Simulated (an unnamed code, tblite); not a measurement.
# Bulk modulus B0 of α-phase B: levels of theory against measurement

Reference value: 224 ± 7 GPa (measured, room temperature, no zero-point or thermal correction; as tabulated in Cherednichenko and Solozhenko (2017), arXiv:1709.01104).

```
level (code)       value (GPa)  cell (Å³/atom)
-----------------  -----------  --------------
GFN1-xTB (tblite)          218            7.70
LDA (unnamed code)               226            6.99
PBEsol (unnamed code)            218            7.15
r²SCAN (unnamed code)              ?            7.22
```

### Question
What belongs in the gaps?

### Answer

- r²SCAN (unnamed code), value (GPa): 214

Differences against the reference: GFN1-xTB -2.7 %, LDA +0.9 %, PBEsol -2.7 %, r²SCAN -4.5 %.

The reference is not for a static lattice or low temperature, so close values are not ranked against it. Within the reference's own bar: GFN1-xTB, LDA, PBEsol.

The measured value isn't corrected to a static lattice, so vibrations enter the comparison. A static lattice is as a rule stiffer than a warm one, by over a tenth in soft solids.  GFN1-xTB: the method was fitted mainly to molecules. GFN1-xTB: the run uses a supercell at the zone centre in place of a k mesh. Each level is taken at its own relaxed cell. Cutoffs differ between the levels. The unnamed code's density-functional and Hartree–Fock values are scalar-relativistic unless marked +SOC, with PAW data made under PBE.

Differences are worked out from the printed values.
